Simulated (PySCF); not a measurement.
# 3-Penten-1-yne, (E)- (C₅H₆): electronic excitations at several levels of theory

How much do the electronic excitations of 3-Penten-1-yne, (E)- (C₅H₆) (`C#C/C=C/C`) depend on the level of theory, and what does each level cost?

Programs: PySCF 2.14.0, with density-fitted response routines of our own. Each step states its level of theory. These are calculated values for one molecule in the gas phase, unless marked as measured. Atoms count from 0, in the outputs and in this text.

**What was measured.**

From NIST CCCBDB Release 22 (SRD 101), experimental dipoles, for the gas: dipole moment 0.662 D.

How close the calculation comes is told below.

## Step 1: The molecule as given

11 atoms, charge 0, multiplicity 1; geometry from: MMFF94s. The atoms were then displaced at random by about 0.03 Å, so the start is not that level's minimum.

Bonds of the start (Å): C0–C1 1.27, C1–C2 1.46, C2–C3 1.23, C3–C4 1.60, C0–H5 1.01, C2–H6 1.08, C3–H7 1.08, C4–H8 1.17, C4–H9 1.09, C4–H10 1.05.

## Step 2: Geometry optimisation at PBE0-D3(BJ)/def2-SVP

What the job is given:

```
{"job": {"xc": "PBE0", "basis": "def2-SVP", "d3": "d3bj", "grid": 1, "shake": 0.03, "kind": "geom"}, "charge": 0, "multiplicity": 1}
C      3.053880     0.165630     0.474740
C      1.794480     0.057400     0.583790
C      0.354200    -0.140140     0.720830
C     -0.339880     0.088290    -0.273650
C     -1.924760    -0.135230    -0.191560
H      4.028660     0.409200     0.339930
H      0.088410    -0.476560     1.716740
H     -0.018220     0.435880    -1.242260
H     -2.226060    -0.438620     0.893250
H     -2.441310     0.818310    -0.342180
H     -2.271350    -0.869660    -0.863800
```

Started as:

```
> OMP_NUM_THREADS=1 python probes_run.py task.json out
```

One launch serves the whole session: the jobs run in the order shown.

The program printed:

```text
step   0  E = -193.63441913  max force = 0.174488
step   1  E = -193.66861339  max force = 0.048151
step   2  E = -193.67372039  max force = 0.014488
step   3  E = -193.67532931  max force = 0.012594
step   4  E = -193.67587512  max force = 0.007513
step   5  E = -193.67601869  max force = 0.005843
step   6  E = -193.67622093  max force = 0.000899
step   7  E = -193.67622990  max force = 0.000575
step   8  E = -193.67623536  max force = 0.000289
optimisation converged
```

Run time: 21 s. Hardware: 1 thread of Arm Neoverse V2, shared host; peak memory 0.4 GiB.

Relaxation path:

```csv
step,energy from step 0 (eV),largest force component (eV/Å)
0,0.0000,8.9725
1,-0.9305,2.4760
2,-1.0694,0.7450
3,-1.1132,0.6476
4,-1.1281,0.3863
5,-1.1320,0.3005
6,-1.1375,0.0462
7,-1.1377,0.0296
8,-1.1379,0.0149
```

Distances of close pairs at the start and the end, largest changes first:

```csv
bond,before (Å),after (Å),change (Å)
C3–C4,1.603,1.488,-0.114
C2–C3,1.234,1.345,+0.110
C4–H8,1.166,1.100,-0.066
C0–H5,1.014,1.074,+0.060
C0–C1,1.269,1.215,-0.054
C4–H10,1.054,1.103,+0.049
C1–C2,1.460,1.422,-0.038
C3–H7,1.078,1.096,+0.018
```

The next job starts from the end point, and lists it.

```csv
at the end point,value
point group (found at 0.08 Å tolerance),Cs
"rotational constants (GHz, main isotopes)","38.596, 2.238, 2.144"
dipole moment (D),1.11
```

## Step 3: Excited states and response: HF/def2-SVPD

What the job is given:

```
{"job": {"kind": "uv", "xc": "HF", "basis": "def2-SVPD", "ip": true}, "charge": 0, "multiplicity": 1}
C      3.039504     0.235742     0.491028
C      1.838795     0.075937     0.579677
C      0.436969    -0.124972     0.710658
C     -0.452469     0.077590    -0.277117
C     -1.920479    -0.131571    -0.150837
H      4.100530     0.381888     0.411309
H      0.082572    -0.468175     1.691122
H     -0.076729     0.420847    -1.248204
H     -2.201526    -0.470911     0.856812
H     -2.472549     0.798126    -0.369593
H     -2.276568    -0.880002    -0.879026
```

Level: TDDFT HF/def2-SVPD, vertical, gas phase, core orbitals frozen in the response.

The program printed:

```text
final grid: 88272 points
cycle   1  E = -192.5503189136  dE =  9.002e-01  |g| = 3.887e-01  |ddm| = 6.161e+00
cycle   2  E = -192.6061504477  dE = -5.583e-02  |g| = 1.203e-01  |ddm| = 1.426e+00
cycle   3  E = -192.6108135567  dE = -4.663e-03  |g| = 5.948e-02  |ddm| = 8.112e-01
cycle   4  E = -192.6118712525  dE = -1.058e-03  |g| = 1.322e-02  |ddm| = 1.772e-01
cycle   5  E = -192.6119220462  dE = -5.079e-05  |g| = 4.020e-03  |ddm| = 5.521e-02
cycle   6  E = -192.6119286605  dE = -6.614e-06  |g| = 1.198e-03  |ddm| = 1.449e-02
cycle   7  E = -192.6119294655  dE = -8.050e-07  |g| = 4.310e-04  |ddm| = 4.022e-03
cycle   8  E = -192.6119296575  dE = -1.920e-07  |g| = 2.171e-04  |ddm| = 1.633e-03
cycle   9  E = -192.6119297217  dE = -6.422e-08  |g| = 1.051e-04  |ddm| = 8.782e-04
cycle  10  E = -192.6119297432  dE = -2.148e-08  |g| = 3.852e-05  |ddm| = 5.740e-04
cycle  11  E = -192.6119297459  dE = -2.760e-09  |g| = 9.026e-06  |ddm| = 3.064e-04
cycle  12  E = -192.6119297460  dE = -8.788e-11  |g| = 2.972e-06  |ddm| = 6.184e-05
converged SCF energy = -192.6119297460

Static polarisability (au): isotropic 62.698, principal 41.140 49.334 97.621

Singlet excitations
state   eV       nm        f      main configurations
  1   5.5763    222.3   0.00003   H-1->L+1 0.51, H->L+5 0.13
  2   5.6860    218.1   0.29247   H->L+1 0.72, H-1->L+5 0.09
  3   6.0312    205.6   0.00022   H-1->L+1 0.28, H->L+5 0.26, H->L+6 0.14
  4   7.1071    174.5   0.00258   H->L 0.71, H->L+2 0.10
  5   7.4677    166.0   0.50843   H-2->L+1 0.26, H->L+1 0.19, H-1->L+5 0.18
  6   7.8941    157.1   0.00083   H->L+3 0.85
  7   7.9704    155.6   0.02758   H->L+2 0.73
  8   8.3683    148.2   0.10349   H-1->L 0.50, H-1->L+2 0.40
  9   8.6114    144.0   0.00510   H->L+4 0.67, H->L+5 0.10, H->L 0.09
 10   9.2122    134.6   0.00088   H-3->L+1 0.66

Triplet excitations (Tamm-Dancoff, eV): 2.9599 4.8093 5.2046 5.6181
Vertical ionisation energy (delta-SCF) = 7.7579 eV
```

It took 4.8 s on 1 thread of Arm Neoverse V2, shared host; peak memory 0.55 GiB.

Frontier orbitals and where they lie:

```csv
orbital,eV,atoms
HOMO−3,-14.10,"C3 28 %, C4 24 %, H7 16 %"
HOMO−2,-12.38,"C1 31 %, C2 24 %, C0 22 %"
HOMO−1,-10.64,"C0 43 %, C1 42 %, C2 7 %"
HOMO,-9.02,"C0 23 %, C3 22 %, C2 21 %"
LUMO,2.72,"C4 23 %, C0 17 %, C3 11 %"
LUMO+1,2.96,"C3 25 %, C2 20 %, C1 15 %"
LUMO+2,3.06,"C0 39 %, C4 18 %, H5 15 %"
```

With each of the 10 states as a Gaussian band of 0.4 eV half-width at 1/e, the curve within the window shown has maxima at 218 nm (ε 12,000), 166 nm (ε 21,000) L/(mol cm). Beyond the last state computed it falls off for lack of states. The curve at chosen wavelengths:

```
 nm  ε (L/mol/cm)
130            23
135           149
139           875
144          3406
149          5030
154          6014
158         10772
163         19328
168         19469
172         13020
177          5081
182          1327
187           302
191           289
196          1014
201          2954
206          6187
210          9036
215         11476
220         11591
224         10106
229          7259
234          4461
239          2394
243          1335
248           586
```

Further results of this job:

```csv
property,computed,measured
dipole moment (D),1.18,0.66
polarisability (Å³),9.29,–
HOMO–LUMO gap (eV),11.74,–
−ε(HOMO) (eV),9.02,–
```

Measured: gas; NIST CCCBDB Release 22 (SRD 101), experimental dipoles.

## Step 4: Ultraviolet spectrum: LDA/def2-SVPD

The job, as its differences from that of step 3:

```diff
@@ -1,2 +1,2 @@
-{"job": {"kind": "uv", "xc": "HF", "basis": "def2-SVPD", "ip": true}, "charge": 0, "multiplicity": 1}
+{"job": {"kind": "uv", "xc": "LDA", "basis": "def2-SVPD", "ip": true}, "charge": 0, "multiplicity": 1}
 C      3.039504     0.235742     0.491028
```

Method: TDDFT LDA/def2-SVPD, vertical, gas phase, core orbitals frozen in the response.

The program printed:

```text
coarse grid: 9152 points
cycle   1  E = -191.9690951307  dE =  3.300e-01  |g| = 5.051e-01  |ddm| = 1.353e+01
cycle   2  E = -191.9147865966  dE =  5.431e-02  |g| = 6.634e-01  |ddm| = 3.202e+00
cycle   3  E = -192.0405977353  dE = -1.258e-01  |g| = 1.096e-01  |ddm| = 1.502e+00
cycle   4  E = -192.0414707662  dE = -8.730e-04  |g| = 9.388e-02  |ddm| = 2.775e-01
cycle   5  E = -192.0437949650  dE = -2.324e-03  |g| = 1.267e-02  |ddm| = 1.139e-01
cycle   6  E = -192.0438267954  dE = -3.183e-05  |g| = 6.082e-03  |ddm| = 2.472e-02
cycle   7  E = -192.0438345038  dE = -7.708e-06  |g| = 2.759e-03  |ddm| = 1.215e-02
final grid: 88272 points
cycle   8  E = -192.1019451809  dE = -1.605e-05  |g| = 8.753e-03  |ddm| = 1.202e-01
cycle   9  E = -192.1017967344  dE =  1.484e-04  |g| = 2.394e-02  |ddm| = 4.627e-02
cycle  10  E = -192.1019664395  dE = -1.697e-04  |g| = 2.107e-03  |ddm| = 3.628e-02
cycle  11  E = -192.1019675002  dE = -1.061e-06  |g| = 5.748e-04  |ddm| = 2.803e-03
cycle  12  E = -192.1019675582  dE = -5.797e-08  |g| = 3.306e-04  |ddm| = 1.360e-03
cycle  13  E = -192.1019675879  dE = -2.972e-08  |g| = 3.449e-05  |ddm| = 5.347e-04
cycle  14  E = -192.1019675883  dE = -3.478e-10  |g| = 9.922e-06  |ddm| = 1.396e-04
converged SCF energy = -192.1019675883

Static polarisability (au): isotropic 67.777, principal 42.924 52.221 108.185

Singlet excitations
state   eV       nm        f      main configurations
  1   4.9842    248.8   0.00003   H-1->L 0.99
  2   5.3044    233.7   0.35742   H->L 0.86
  3   5.7548    215.4   0.00005   H->L+1 0.99
  4   6.2439    198.6   0.00104   H->L+2 0.99
  5   6.7593    183.4   0.00395   H->L+3 0.99
  6   6.8865    180.0   0.11598   H-2->L 0.71, H->L+5 0.21
  7   6.9017    179.6   0.00210   H->L+4 0.97
  8   7.0430    176.0   0.08945   H-1->L+2 0.69, H-1->L+1 0.26
  9   7.0833    175.0   0.00016   H-3->L 0.97
 10   7.4189    167.1   0.16035   H-1->L+1 0.30, H->L+5 0.29, H-1->L+2 0.21

Triplet excitations (Tamm-Dancoff, eV): 3.5194 4.7857 5.5641 5.6967
Vertical ionisation energy (delta-SCF) = 8.9924 eV
Vertical electron affinity (delta-SCF) = -0.8971 eV
```

Wall time 32 s (1 thread of Arm Neoverse V2, shared host); peak memory 0.47 GiB.

In short: HOMO -5.96 eV, LUMO -1.91 eV; lowest singlet 4.98 eV.

## Step 5: Ultraviolet spectrum: PBE/def2-SVPD

The job, as its differences from that of step 4:

```diff
@@ -1,2 +1,2 @@
-{"job": {"kind": "uv", "xc": "LDA", "basis": "def2-SVPD", "ip": true}, "charge": 0, "multiplicity": 1}
+{"job": {"kind": "uv", "xc": "PBE", "basis": "def2-SVPD", "ip": true}, "charge": 0, "multiplicity": 1}
 C      3.039504     0.235742     0.491028
```

Method: TDDFT PBE/def2-SVPD, vertical, gas phase, core orbitals frozen in the response.

The program printed:

```text
coarse grid: 9152 points
cycle   1  E = -193.5449180686  dE =  3.458e-01  |g| = 4.836e-01  |ddm| = 1.196e+01
cycle   2  E = -193.5006002132  dE =  4.432e-02  |g| = 6.176e-01  |ddm| = 3.133e+00
cycle   3  E = -193.6121119415  dE = -1.115e-01  |g| = 9.252e-02  |ddm| = 1.508e+00
cycle   4  E = -193.6124513003  dE = -3.394e-04  |g| = 8.536e-02  |ddm| = 2.316e-01
cycle   5  E = -193.6143419765  dE = -1.891e-03  |g| = 1.228e-02  |ddm| = 1.083e-01
cycle   6  E = -193.6143694328  dE = -2.746e-05  |g| = 7.070e-03  |ddm| = 2.415e-02
cycle   7  E = -193.6143815349  dE = -1.210e-05  |g| = 2.517e-03  |ddm| = 1.274e-02
cycle   8  E = -193.6143834392  dE = -1.904e-06  |g| = 2.838e-04  |ddm| = 4.537e-03
final grid: 88272 points
cycle   9  E = -193.6570314884  dE = -2.491e-05  |g| = 9.326e-03  |ddm| = 1.331e-01
cycle  10  E = -193.6570076067  dE =  2.388e-05  |g| = 1.307e-02  |ddm| = 4.610e-02
cycle  11  E = -193.6570519279  dE = -4.432e-05  |g| = 3.957e-03  |ddm| = 2.528e-02
cycle  12  E = -193.6570564969  dE = -4.569e-06  |g| = 5.084e-04  |ddm| = 5.561e-03
cycle  13  E = -193.6570565517  dE = -5.475e-08  |g| = 2.033e-04  |ddm| = 1.206e-03
cycle  14  E = -193.6570565608  dE = -9.175e-09  |g| = 1.010e-04  |ddm| = 4.262e-04
cycle  15  E = -193.6570565636  dE = -2.755e-09  |g| = 1.327e-05  |ddm| = 1.577e-04
cycle  16  E = -193.6570565636  dE = -4.343e-11  |g| = 3.379e-06  |ddm| = 4.842e-05
converged SCF energy = -193.6570565636

Static polarisability (au): isotropic 67.002, principal 42.255 51.552 107.198

Singlet excitations
state   eV       nm        f      main configurations
  1   5.0049    247.7   0.00003   H-1->L 1.00
  2   5.3065    233.6   0.34833   H->L 0.86
  3   5.7564    215.4   0.00001   H->L+1 0.99
  4   6.1253    202.4   0.00114   H->L+2 0.99
  5   6.6157    187.4   0.00440   H->L+3 1.00
  6   6.7628    183.3   0.00148   H->L+4 1.00
  7   6.8960    179.8   0.00884   H-1->L+2 0.44, H-2->L 0.30, H-1->L+1 0.14
  8   6.9389    178.7   0.17830   H-2->L 0.43, H-1->L+2 0.25, H-1->L+1 0.15
  9   7.2386    171.3   0.00003   H-3->L 0.98
 10   7.2943    170.0   0.00442   H->L+5 0.98

Triplet excitations (Tamm-Dancoff, eV): 3.3449 4.7115 5.4955 5.5365
Vertical ionisation energy (delta-SCF) = 8.7629 eV
Vertical electron affinity (delta-SCF) = -1.0553 eV
```

It took 48 s on 1 thread of Arm Neoverse V2, shared host; peak memory 0.47 GiB.

In short: HOMO -5.78 eV, LUMO -1.70 eV; lowest singlet 5.00 eV.

## Step 6: Ultraviolet spectrum: B3LYP/def2-SVPD

The job, as its differences from that of step 5:

```diff
@@ -1,2 +1,2 @@
-{"job": {"kind": "uv", "xc": "PBE", "basis": "def2-SVPD", "ip": true}, "charge": 0, "multiplicity": 1}
+{"job": {"kind": "uv", "xc": "B3LYP", "basis": "def2-SVPD", "ip": true}, "charge": 0, "multiplicity": 1}
 C      3.039504     0.235742     0.491028
```

With the program's defaults for keys left out, this is: TDDFT B3LYP/def2-SVPD, vertical, gas phase, core orbitals frozen in the response.

The program printed:

```text
coarse grid: 9152 points
cycle   1  E = -193.8456853581  dE =  4.292e-01  |g| = 3.683e-01  |ddm| = 1.218e+01
cycle   2  E = -193.8483696520  dE = -2.684e-03  |g| = 3.551e-01  |ddm| = 2.538e+00
cycle   3  E = -193.8848271340  dE = -3.646e-02  |g| = 2.977e-02  |ddm| = 8.973e-01
cycle   4  E = -193.8847780969  dE =  4.904e-05  |g| = 3.292e-02  |ddm| = 9.238e-02
cycle   5  E = -193.8850352179  dE = -2.571e-04  |g| = 8.175e-03  |ddm| = 5.306e-02
cycle   6  E = -193.8850518579  dE = -1.664e-05  |g| = 2.047e-03  |ddm| = 1.541e-02
cycle   7  E = -193.8850528823  dE = -1.024e-06  |g| = 5.400e-04  |ddm| = 4.627e-03
final grid: 88272 points
cycle   8  E = -193.9266637799  dE = -2.456e-05  |g| = 4.183e-03  |ddm| = 1.423e-01
cycle   9  E = -193.9266598250  dE =  3.955e-06  |g| = 5.602e-03  |ddm| = 1.733e-02
cycle  10  E = -193.9266681870  dE = -8.362e-06  |g| = 1.410e-03  |ddm| = 1.024e-02
cycle  11  E = -193.9266687425  dE = -5.555e-07  |g| = 2.121e-04  |ddm| = 2.260e-03
cycle  12  E = -193.9266687483  dE = -5.751e-09  |g| = 1.507e-04  |ddm| = 5.178e-04
cycle  13  E = -193.9266687540  dE = -5.704e-09  |g| = 3.026e-05  |ddm| = 2.237e-04
cycle  14  E = -193.9266687542  dE = -2.413e-10  |g| = 5.093e-06  |ddm| = 6.463e-05
converged SCF energy = -193.9266687542

Static polarisability (au): isotropic 65.688, principal 41.964 50.958 104.141

Singlet excitations
state   eV       nm        f      main configurations
  1   5.2962    234.1   0.00005   H-1->L 0.98
  2   5.4409    227.9   0.34812   H->L 0.86
  3   5.8905    210.5   0.00005   H->L+1 0.59, H->L+2 0.36
  4   6.4123    193.4   0.00152   H->L+2 0.55, H->L+1 0.38
  5   6.8522    180.9   0.00619   H->L+3 0.94
  6   6.9983    177.2   0.00069   H->L+4 0.95
  7   7.3266    169.2   0.41310   H-2->L 0.56, H-1->L+1 0.16, H-1->L+2 0.14
  8   7.4663    166.1   0.02144   H-1->L+1 0.62, H-1->L+3 0.13, H-2->L 0.12
  9   7.5248    164.8   0.00583   H->L+5 0.97
 10   7.6441    162.2   0.01365   H->L+6 0.49, H-1->L+2 0.24, H-2->L 0.13

Triplet excitations (Tamm-Dancoff, eV): 3.3769 4.9699 5.5027 5.6727
Vertical ionisation energy (delta-SCF) = 8.8371 eV
```

Wall time 35 s (1 thread of Arm Neoverse V2, shared host); peak memory 0.66 GiB.

This run: HOMO -6.60 eV, LUMO -0.98 eV; lowest singlet 5.30 eV.

## Step 7: Ultraviolet spectrum: PBE0/def2-SVPD

The job, as its differences from that of step 6:

```diff
@@ -1,2 +1,2 @@
-{"job": {"kind": "uv", "xc": "B3LYP", "basis": "def2-SVPD", "ip": true}, "charge": 0, "multiplicity": 1}
+{"job": {"kind": "uv", "xc": "PBE0", "basis": "def2-SVPD", "ip": true}, "charge": 0, "multiplicity": 1}
 C      3.039504     0.235742     0.491028
```

Level: TDDFT PBE0/def2-SVPD, vertical, gas phase, core orbitals frozen in the response.

The program printed:

```text
coarse grid: 9152 points
cycle   1  E = -193.6148179613  dE =  4.531e-01  |g| = 3.295e-01  |ddm| = 9.432e+00
cycle   2  E = -193.6232936682  dE = -8.476e-03  |g| = 2.822e-01  |ddm| = 1.977e+00
cycle   3  E = -193.6459873879  dE = -2.269e-02  |g| = 2.679e-02  |ddm| = 7.082e-01
cycle   4  E = -193.6460003831  dE = -1.300e-05  |g| = 2.636e-02  |ddm| = 9.100e-02
cycle   5  E = -193.6461596970  dE = -1.593e-04  |g| = 7.136e-03  |ddm| = 4.644e-02
cycle   6  E = -193.6461721216  dE = -1.242e-05  |g| = 1.986e-03  |ddm| = 1.385e-02
cycle   7  E = -193.6461730713  dE = -9.496e-07  |g| = 6.024e-04  |ddm| = 4.246e-03
final grid: 88272 points
cycle   8  E = -193.6772195262  dE = -1.940e-05  |g| = 5.668e-03  |ddm| = 9.609e-02
cycle   9  E = -193.6772155629  dE =  3.963e-06  |g| = 6.808e-03  |ddm| = 2.808e-02
cycle  10  E = -193.6772277131  dE = -1.215e-05  |g| = 1.867e-03  |ddm| = 1.259e-02
cycle  11  E = -193.6772286680  dE = -9.549e-07  |g| = 2.563e-04  |ddm| = 2.991e-03
cycle  12  E = -193.6772286803  dE = -1.222e-08  |g| = 1.374e-04  |ddm| = 6.027e-04
cycle  13  E = -193.6772286850  dE = -4.746e-09  |g| = 2.905e-05  |ddm| = 2.367e-04
cycle  14  E = -193.6772286852  dE = -2.117e-10  |g| = 5.800e-06  |ddm| = 6.578e-05
converged SCF energy = -193.6772286852

Static polarisability (au): isotropic 64.905, principal 41.521 50.316 102.878

Singlet excitations
state   eV       nm        f      main configurations
  1   5.3944    229.8   0.00004   H-1->L 0.97
  2   5.5435    223.7   0.36110   H->L 0.86
  3   6.0185    206.0   0.00010   H->L+1 0.57, H->L+2 0.36
  4   6.6823    185.5   0.00163   H->L+2 0.52, H->L+1 0.38
  5   7.1547    173.3   0.00612   H->L+3 0.91
  6   7.2799    170.3   0.00077   H->L+4 0.93
  7   7.4579    166.2   0.41218   H-2->L 0.55, H-1->L+2 0.16, H-1->L+1 0.14
  8   7.7516    159.9   0.03795   H-1->L+1 0.52, H->L+6 0.15, H-2->L 0.15
  9   7.8357    158.2   0.00497   H->L+5 0.69, H-3->L 0.26
 10   7.8652    157.6   0.00211   H-3->L 0.70, H->L+5 0.26

Triplet excitations (Tamm-Dancoff, eV): 3.3223 5.0012 5.4196 5.7457
Vertical ionisation energy (delta-SCF) = 8.8313 eV
```

It took 31 s on 1 thread of Arm Neoverse V2, shared host; peak memory 0.63 GiB.

In short: HOMO -6.81 eV, LUMO -0.77 eV; lowest singlet 5.39 eV.

## Step 8: TDDFT and polarisability: BHandHLYP/def2-SVPD

The job, as its differences from that of step 7:

```diff
@@ -1,2 +1,2 @@
-{"job": {"kind": "uv", "xc": "PBE0", "basis": "def2-SVPD", "ip": true}, "charge": 0, "multiplicity": 1}
+{"job": {"kind": "uv", "xc": "BHandHLYP", "basis": "def2-SVPD", "ip": true}, "charge": 0, "multiplicity": 1}
 C      3.039504     0.235742     0.491028
```

Level: TDDFT BHandHLYP/def2-SVPD, vertical, gas phase, core orbitals frozen in the response.

The program printed:

```text
coarse grid: 9152 points
cycle   1  E = -193.7386438119  dE =  5.875e-01  |g| = 2.766e-01  |ddm| = 9.291e+00
cycle   2  E = -193.7589901178  dE = -2.035e-02  |g| = 1.323e-01  |ddm| = 1.676e+00
cycle   3  E = -193.7636436544  dE = -4.654e-03  |g| = 3.831e-02  |ddm| = 4.327e-01
cycle   4  E = -193.7639774210  dE = -3.338e-04  |g| = 1.968e-02  |ddm| = 2.097e-01
cycle   5  E = -193.7640788475  dE = -1.014e-04  |g| = 4.749e-03  |ddm| = 4.134e-02
cycle   6  E = -193.7640840265  dE = -5.179e-06  |g| = 1.519e-03  |ddm| = 1.060e-02
final grid: 88272 points
cycle   7  E = -193.7920785489  dE = -1.191e-05  |g| = 2.431e-03  |ddm| = 9.129e-02
cycle   8  E = -193.7920777583  dE =  7.907e-07  |g| = 3.036e-03  |ddm| = 1.031e-02
cycle   9  E = -193.7920800453  dE = -2.287e-06  |g| = 5.347e-04  |ddm| = 4.642e-03
cycle  10  E = -193.7920801155  dE = -7.021e-08  |g| = 8.869e-05  |ddm| = 1.124e-03
cycle  11  E = -193.7920801171  dE = -1.618e-09  |g| = 4.590e-05  |ddm| = 2.342e-04
cycle  12  E = -193.7920801177  dE = -5.741e-10  |g| = 6.882e-06  |ddm| = 8.208e-05
converged SCF energy = -193.7920801177

Static polarisability (au): isotropic 63.835, principal 41.244 49.869 100.391

Singlet excitations
state   eV       nm        f      main configurations
  1   5.5868    221.9   0.00034   H-1->L 0.88
  2   5.6154    220.8   0.33541   H->L 0.82
  3   6.0201    206.0   0.00013   H->L+4 0.34, H->L+3 0.27, H->L+1 0.15
  4   6.8112    182.0   0.00205   H->L+1 0.68, H->L+3 0.11
  5   7.3630    168.4   0.00935   H->L+2 0.79, H->L+1 0.11
  6   7.4219    167.1   0.00063   H->L+3 0.50, H->L+4 0.36
  7   7.4637    166.1   0.44551   H-2->L 0.31, H-1->L+4 0.15, H-1->L+3 0.15
  8   8.0007    155.0   0.06531   H-1->L+2 0.48, H-1->L+1 0.45
  9   8.0084    154.8   0.00772   H->L+5 0.77, H->L+4 0.14
 10   8.4007    147.6   0.00004   H-3->L 0.86

Triplet excitations (Tamm-Dancoff, eV): 3.3203 5.1892 5.3774 5.8154
Vertical ionisation energy (delta-SCF) = 8.7215 eV
```

It took 19 s on 1 thread of Arm Neoverse V2, shared host; peak memory 0.63 GiB.

Key values: HOMO -7.70 eV, LUMO 0.30 eV; lowest singlet 5.59 eV.

[end of part 1 of 2]
